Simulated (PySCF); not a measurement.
**C2H2F4: electronic structure in real space**

For C2H2F4, the scripts below analyse its density (charges, bond critical points, surface potential), see where an electron leaves and enters and measure its response to a uniform field.

The runs use PySCF 2.14.0; levels as typed in each script, gas phase, geometry from GFN2-xTB.

**1. Where the work starts**

8 atoms, charge 0, spin multiplicity 1.

Bond lengths: F1–C2 1.358 Å, C2–C3 1.531 Å, C2–H7 1.094 Å, C2–H8 1.096 Å, C3–F4 1.342 Å, C3–F5 1.334 Å, C3–F6 1.332 Å. Angles: F1–C2–C3 110.2°, F1–C2–H7 108.6°, F1–C2–H8 108.3°, C3–C2–H7 109.2°, C3–C2–H8 109.1°, H7–C2–H8 111.4°, C2–C3–F4 109.5°, C2–C3–F5 112.7°, C2–C3–F6 112.7°, F4–C3–F5 107.1°, F4–C3–F6 107.1°, F5–C3–F6 107.6°.

Geometry (Å):

| atom | x (Å) | y (Å) | z (Å) |
| --- | --- | --- | --- |
| F1 | -1.95818 | -0.18591 | -0.00108 |
| C2 | -0.94931 | 0.72320 | 0.00204 |
| C3 | 0.40426 | 0.00879 | -0.00028 |
| F4 | 1.39056 | 0.91935 | 0.00666 |
| F5 | 0.57864 | -0.76562 | 1.07128 |
| F6 | 0.58191 | -0.75234 | -1.07945 |
| H7 | -1.03163 | 1.34000 | -0.89831 |
| H8 | -1.03438 | 1.32883 | 0.91109 |

**2. Density, bond paths and surface potential (PBE/def2-tzvp)**

input.py

```python
import numpy as np
from pyscf import gto, scf, dft
from pyscf.scf import atom_ks, atom_hf
from scipy.linalg import block_diag

def solve(mol, dm0=None, hcore=None):
    mf = (dft.UKS if mol.spin else dft.RKS)(mol, xc='pbe')
    mf.grids.level = 3
    mf = mf.density_fit(auxbasis='def2-universal-jkfit')
    mf.conv_tol, mf.max_cycle = 1e-8, 80
    if hcore is not None:
        mf.get_hcore = lambda *args: hcore
    mf.kernel(dm0)
    if not mf.converged:
        mf = mf.newton().run(mf.mo_coeff, mf.mo_occ, max_cycle=30)
    assert mf.converged, 'SCF not converged'
    return mf

mol = gto.M(atom='''
F     -1.95818    -0.18591    -0.00108
C     -0.94931     0.72320     0.00204
C      0.40426     0.00879    -0.00028
F      1.39056     0.91935     0.00666
F      0.57864    -0.76562     1.07128
F      0.58191    -0.75234    -1.07945
H     -1.03163     1.34000    -0.89831
H     -1.03438     1.32883     0.91109
''', basis='def2-tzvp', charge=0, spin=0, verbose=4)
mf = solve(mol)
mf.analyze()
# spherically averaged free atoms, for the promolecule
atm = atom_ks.get_atm_nrks(mol, xc='pbe')
pro = block_diag(*[(atm[a[0]][2] * atm[a[0]][3]) @ atm[a[0]][2].T for a in mol._atom])
np.savez('result.npz', e=mf.e_tot, c=mf.mo_coeff, occ=mf.mo_occ, eps=mf.mo_energy, pro=pro, dip=mf.dip_moment(verbose=0), s2=mf.spin_square()[0])
```

On the command line:

```bash
OMP_NUM_THREADS=1 python input.py
```

**4. Removing and adding an electron (PBE/def2-tzvp)**

input.py, as its differences from that of step 2:

```diff
@@ -29,3 +29,12 @@
 mf = solve(mol)
-mf.analyze()
+out = dict(e0=mf.e_tot, dm0=mf.make_rdm1(), c=mf.mo_coeff, occ=mf.mo_occ, eps=mf.mo_energy)
+for name, dq, spin in [('cation', 1, 1)]:
+    ion = mol.copy().set(charge=mol.charge + dq, spin=spin).build()
+    mi = solve(ion)
+    if spin and dq > 0 and mol.nao < 130:
+        c, _, stable, _ = mi.stability(return_status=True)
+        if not stable:
+            mi = solve(ion, mi.make_rdm1(c, mi.mo_occ))
+    print(name, 'vertical energy change / eV', (mi.e_tot - mf.e_tot) * 27.211386)
+    out.update({'e_' + name: mi.e_tot, 'dm_' + name: mi.make_rdm1(), 's2_' + name: mi.spin_square()[0], 'eps_' + name: mi.mo_energy, 'occ_' + name: mi.mo_occ})
 # spherically averaged free atoms, for the promolecule
@@ -33,2 +42,2 @@
 pro = block_diag(*[(atm[a[0]][2] * atm[a[0]][3]) @ atm[a[0]][2].T for a in mol._atom])
-np.savez('result.npz', e=mf.e_tot, c=mf.mo_coeff, occ=mf.mo_occ, eps=mf.mo_energy, pro=pro, dip=mf.dip_moment(verbose=0), s2=mf.spin_square()[0])
+np.savez('result.npz', pro=pro, **out)
```

**6. Response to an electric field (PBE/def2-tzvp)**

input.py

```python
import numpy as np
from pyscf import gto, scf, dft
from pyscf.scf import atom_ks, atom_hf
from scipy.linalg import block_diag

def solve(mol, dm0=None, hcore=None):
    mf = (dft.UKS if mol.spin else dft.RKS)(mol, xc='pbe')
    mf.grids.level = 3
    mf = mf.density_fit(auxbasis='def2-universal-jkfit')
    mf.conv_tol, mf.max_cycle = 1e-8, 80
    if hcore is not None:
        mf.get_hcore = lambda *args: hcore
    mf.kernel(dm0)
    if not mf.converged:
        mf = mf.newton().run(mf.mo_coeff, mf.mo_occ, max_cycle=30)
    assert mf.converged, 'SCF not converged'
    return mf

mol = gto.M(atom='''
F     -1.95818    -0.18591    -0.00108
C     -0.94931     0.72320     0.00204
C      0.40426     0.00879    -0.00028
F      1.39056     0.91935     0.00666
F      0.57864    -0.76562     1.07128
F      0.58191    -0.75234    -1.07945
H     -1.03163     1.34000    -0.89831
H     -1.03438     1.32883     0.91109
''', basis='def2-tzvp', charge=0, spin=0, verbose=4)
field = np.array([0.004, 0.0, 0.0])  # atomic units
mol.set_common_orig(mol.atom_charges() @ mol.atom_coords() / mol.atom_charges().sum())
mf = solve(mol)
out = dict(dm0=mf.make_rdm1(), d0=mf.dip_moment(unit='AU'), e0=mf.e_tot)
for name, sign in (('p', 1), ('m', -1)):
    h = mf.get_hcore() + sign * np.einsum('x,xij->ij', field, mol.intor('int1e_r'))
    mi = solve(mol, mf.make_rdm1(), h)
    out.update({'dm' + name: mi.make_rdm1(), 'd' + name: mi.dip_moment(unit='AU'), 'e' + name: mi.e_tot})
# spherically averaged free atoms, for the promolecule
atm = atom_ks.get_atm_nrks(mol, xc='pbe')
pro = block_diag(*[(atm[a[0]][2] * atm[a[0]][3]) @ atm[a[0]][2].T for a in mol._atom])
np.savez('result.npz', pro=pro, **out)
```

(Steps that only read results are left out.)

**Question.** What will these runs give? Wanted: dipole moment; HOMO, LUMO; vertical ionisation energy; polarisability along the field.

**Answer**, as computed:

| quantity | value |
| --- | --- |
| dipole moment (PBE/def2-tzvp) | 1.84 D |
| HOMO, LUMO (PBE/def2-tzvp) | -8.63, 0.12 eV |
| vertical ionisation energy (PBE/def2-tzvp) | 12.35 eV |
| polarisability along the field (PBE/def2-tzvp) | 29.6 bohr³ |

**Reading.** At PBE/def2-tzvp: The highest Hirshfeld charge is on C3 (+0.23 e), the lowest on F1 (−0.10 e). Measured dipole moment of C2H2F4: 2.058 D (NIST CCCBDB Release 22 (SRD 101), experimental dipoles). This calculation gives 1.84 D (-0.22 D). The geometry is from GFN2-xTB, and vibration is left out. The ionisation energy from two SCF runs, 12.35 eV, lies 3.7 eV above −ε(HOMO) = 8.63 eV of the same level, PBE/def2-tzvp, since self-interaction lifts this functional's HOMO. All values hold at the given geometry, in the gas phase.

**Sources of the measured values.**

From NIST CCCBDB Release 22 (SRD 101), experimental dipoles, for the gas of C2H2F4: dipole moment 2.058 D.

Timing: 3 timed runs behind this (inputs of 8 atoms) took 26 to 68 s of wall time each, on one thread of Intel Xeon Platinum 8259CL (Skylake/Cascade Lake). The hosts were shared, so the times are rough.
